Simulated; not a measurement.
Sr:
Space group Fm-3m (No. 225); a = b = c = 5.7834 Å, α = β = γ = 90.00°

```csv
atom,site,symmetry,x,y,z
Sr,4a,m-3m,0.0000,0.0000,0.0000
```
(The calculation used a cell of 1 atom; values per cell refer to that cell.)

Relaxed with plane-wave PAW LDA. Indices refer to the conventional cell of Fm-3m, a = b = c = 5.7834 Å, α = β = γ = 90.00°.

### Question
Simulate the powder diffraction pattern (neutron, λ = 1.5401 Å; lines above 1 %) up to 2θ = 90°.

### Answer
Simulated powder pattern, neutron, λ = 1.5401 Å (kinematic, ideal powder, no thermal factors, coherent scattering alone; the 30 strongest lines at most, above 1 %, up to 2θ = 90°):

| 2θ (°) | d (Å) | I/Imax (%) | hkl |
|---|---|---|---|
| 26.67 | 3.339 | 100 | (111) |
| 30.89 | 2.892 | 57 | (200) |
| 44.25 | 2.045 | 59 | (220) |
| 52.41 | 1.744 | 89 | (311) |
| 54.93 | 1.670 | 27 | (222) |
| 64.36 | 1.446 | 16 | (400) |
| 70.96 | 1.327 | 57 | (331) |
| 73.09 | 1.293 | 55 | (420) |
| 81.43 | 1.181 | 48 | (422) |
| 87.56 | 1.113 | 60 | (511)+(333) |

Symmetry was held in the LDA relaxation. The volume lies 12 % below the measured one (static lattice; 0 K; as given in Gábor I. Csonka, John P. Perdew, Adrienn Ruzsinszky et al., Physical Review B (2009), arXiv:0903.4037).

Potentials: the later of the program's two PAW sets.
